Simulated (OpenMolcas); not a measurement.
# HF/ANO-RCC-VTZP (DKH8) run of PN (phosphorus nitride)

What is the vertical singlet–triplet gap of PN (phosphorus nitride) at HF/ANO-RCC-VTZP (DKH8)? 

Program for the calculation: OpenMolcas 26.06.

**The experiment to reproduce.**

NIST CCCBDB quotes, for the gas: dipole moment 2.75 D.

The results are compared with them further down.

**1. The molecule**

The species is PN (2 atoms), meant as a singlet with charge 0. As SMILES, `N#P`. Geometry: the measured bond length.

Bond lengths: N1–P2 1.491 Å.

**2. A single-point energy at HF/ANO-RCC-VTZP (DKH8)**

The input, job.input:

```
* NP Hartree-Fock

&gateway
 coord
 2
 bohr
 N      0.00000000     0.00000000     0.00000000
 P      0.00000000     0.00000000     2.81732843
 basis=ANO-RCC-VTZP
 group=NoSym

&seward
 relativistic=R08O02
 expert

&scf
 prorbitals=0
```

Started as:

```console
$ export MOLCAS_MEM=1860
$ pymolcas job.input > job.log
```

Standard output:

```text
--- Start Module: gateway ---
[...]
--- Stop Module: gateway /rc=_RC_ALL_IS_WELL_ ---
--- Start Module: seward ---
[...]
 ###    WARNING:  EXPERT option is ON!                                       ###
 ###############################################################################
               SEWARD will generate:
[...]
      Basis functions           64
--- Stop Module: seward /rc=_RC_ALL_IS_WELL_ ---
[...]
--- Start Module: scf ---
[...]
       Convergence after  12 Iterations
[...]
::    Total SCF energy                               -396.0299821973
[...]
      Total spin, S                                     0.0000000000
[...]
      Total electronic charge=   22.000000
      Total            charge=   -0.000000
[...]
      Dipole Moment (debye):
      Origin of the operator (angstrom)=    0.0000    0.0000    1.0267
                   X=  5.8293E-13               Y=  9.0096E-13               Z=  3.2231E+00           Total=  3.2231E+00
      Quadrupole Moment (debye*angstrom):
[...]
--- Stop Module: scf /rc=_RC_ALL_IS_WELL_ ---
[...]
```

It took 4.8 s on 1 thread of Arm Neoverse V1, shared host; peak memory 0.42 GiB.

**3. The triplet, same level**

The input, job.input:

```
>>> EXPORT MOLCAS_PRINT=2
&gateway
coord
2
bohr
N      0.00000000     0.00000000     0.00000000
P      0.00000000     0.00000000     2.81732843
basis=ANO-RCC-VTZP
group=NoSym
&seward
relativistic=R08O02
expert
&scf
uhf
spin=3
prorbitals=0
```

Started as:

```console
$ export MOLCAS_MEM=1860
$ pymolcas job.input > job.log
```

Standard output:

```text
--- Start Module: gateway ---
[...]
--- Stop Module: gateway /rc=_RC_ALL_IS_WELL_ ---
--- Start Module: seward ---
[...]
 ###    WARNING:  EXPERT option is ON!                                       ###
 ###############################################################################
               SEWARD will generate:
[...]
      Basis functions           64
--- Stop Module: seward /rc=_RC_ALL_IS_WELL_ ---
[...]
--- Start Module: scf ---
[...]
       Convergence after  27 Iterations
[...]
::    Total SCF energy                               -395.9245177427
[...]
      Total spin, S                                     1.1018427176
[...]
      Total electronic charge=   22.000000
      Total            charge=   -0.000000
[...]
      Dipole Moment (debye):
      Origin of the operator (angstrom)=    0.0000    0.0000    1.0267
                   X=  5.1024E-11               Y=  4.3777E-12               Z=  4.4040E-01           Total=  4.4040E-01
      Quadrupole Moment (debye*angstrom):
[...]
--- Stop Module: scf /rc=_RC_ALL_IS_WELL_ ---
[...]
```

Wall time 6 s (1 thread of Arm Neoverse V1, shared host); peak memory 0.42 GiB.

**4. Results**

At HF/ANO-RCC-VTZP (DKH8):

```
                                        quantity          value
                           singlet: total energy  -396.02998 Eh
                          singlet: dipole moment         3.22 D
                            singlet: HOMO energy      -12.03 eV
                            singlet: LUMO energy        1.06 eV
                          singlet: HOMO–LUMO gap       13.09 eV
                           triplet: total energy  -395.92452 Eh
                          triplet: dipole moment         0.44 D
     triplet: HOMO energy (highest over α and β)       -8.25 eV
      triplet: LUMO energy (lowest over α and β)       -0.47 eV
                                   triplet: ⟨S²⟩          2.316
vertical energy of the triplet above the singlet       2.870 eV
```

In words: At this shape the triplet lies 2.87 eV (277 kJ/mol) above the singlet. At HF/ANO-RCC-VTZP: The measured dipole moment is 2.75 D (NIST CCCBDB); the computed value is 0.47 D (17 %) too high. ⟨S²⟩ (triplet) is 2.32 where a pure triplet has 2.00: the reference is spin-contaminated.
